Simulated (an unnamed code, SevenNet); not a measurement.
## Volume per atom of rhombohedral A7 Sb: levels of theory against measurement

Reference value: 29.68 Å³/atom (measured, copied from a table, unchecked, extrapolated to 0 K and zero-point effects removed; as tabulated in Lejaeghere et al. (2013), arXiv:1204.2733).

Which of these levels comes closest to the reference?
A) HSE06 (unnamed code)
B) PBE-D4 (unnamed code)
C) PBE (unnamed code)
D) SevenNet-0 (SevenNet)

B, PBE-D4 (unnamed code)

| level (code) | value (Å³/atom) | error (%) |
|---|---|---|
| SevenNet-0 (SevenNet) | 32.08 | +8.1 |
| PBE (unnamed code) | 31.86 | +7.3 |
| PBE-D4 (unnamed code) | 29.77 | +0.3 |
| HSE06 (unnamed code) | 31.14 | +4.9 |

Of these levels PBE-D4 (+0.3 %) comes nearest. Farthest off: SevenNet-0 (+8.1 %). Of these only PBE-D4 lands within 4 %.

PBE, HSE06: the cell comes from a level without a dispersion term, which matters for the spacing of layers, chains or molecules. HSE06: hybrids on metals are sensitive to the k mesh and can open a false gap. Cutoffs and k meshes differ between the levels. The unnamed code's density-functional and Hartree–Fock values are scalar-relativistic unless marked +SOC, with PAW data made under PBE.

Machine-learned potentials (SevenNet-0) are trained on DFT data, which may include these solids.

Differences are worked out from the printed values.
